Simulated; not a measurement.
Data sheet: ScCu (DFT)

ScCu:
```yaml
crystal:
  lattice:
    - [3.20975, 0.00000, 0.00000]
    - [0.00000, 3.20975, 0.00000]
    - [0.00000, 0.00000, 3.20975]
  atoms:
    - { symbol: Sc, position: [0.50000, 0.50000, 0.50000] }
    - { symbol: Cu, position: [0.00000, 0.00000, 0.00000] }
```

Space group Pm-3m (No. 221), CsCl type; conventional cell a = b = c = 3.210 Å, α = β = γ = 90.00°.

Method: PBEsol in a plane-wave PAW code. The cell and atoms are relaxed at this level. Other levels are named where they apply.

Cell and energy:

| Item | Value |
|---|---|
| Volume per atom | 16.53 Å³ |
| Density | 5.45 g/cm³ |
| Formation energy from the elements (no fitted shifts) | -0.27 eV/atom |

Electronic structure:

| Property | Result |
|---|---|
| Electronic character | metallic (no gap) |
| Density of states at the Fermi level | 0.62 states/eV per atom (mean over ±0.08 eV) |

Mechanics:

| Quantity | Value |
|---|---|
| Bulk modulus (Birch–Murnaghan fit) | 98.0 GPa |
| Pressure derivative B′ | 4.2 |
| Elastic constants (relaxed ions, GPa) | C11 = 143, C12 = 75.8, C44 = 52.9 |
| Mechanical stability | stable (all eigenvalues of C positive) |
| Hill bulk and shear moduli | 98.1 and 44.0 GPa |
| Young's modulus | 115 GPa |
| Poisson's ratio | 0.30 |
| Debye temperature from the elastic constants | 371 K |

Phonons:

| Quantity | Value |
|---|---|
| Highest zone-centre frequency | 194 cm^-1 |
| Zone-centre stability | no imaginary mode at Γ |

Measured values beside these (the calculation is for a static lattice, so differences also hold thermal and zero-point effects unless the basis says static lattice):

| quantity | measured | PBEsol | basis and source |
|---|---|---|---|
| ΔH_f (eV/atom) | -0.22 | -0.27 | room temperature; 298 K; as given in Amanda Wang, Ryan Kingsbury, Matthew McDermott et al., Scientific Reports (2021), doi:10.1038/s41598-021-94550-5 |

The workflow started from a Materials Project entry (that database holds measured and hypothetical structures alike); the Crystallography Open Database files this formula in space group No. 221, but the cells were not matched. Whether it is the stable phase at ambient conditions was not checked. The PBEsol relaxation kept the symmetry of its start. No spin polarisation was allowed. As this level gives no gap, shear constants depend on the k-mesh and smearing (Fermi–Dirac, 0.1 eV here). As this level gives no gap, phonon frequencies hold no LO–TO term and depend on the k-mesh and smearing (Fermi–Dirac, 0.1 eV here). The references are the lowest solids computed at this level, not always the standard phases.

Potentials: the later of the program's two PAW sets.
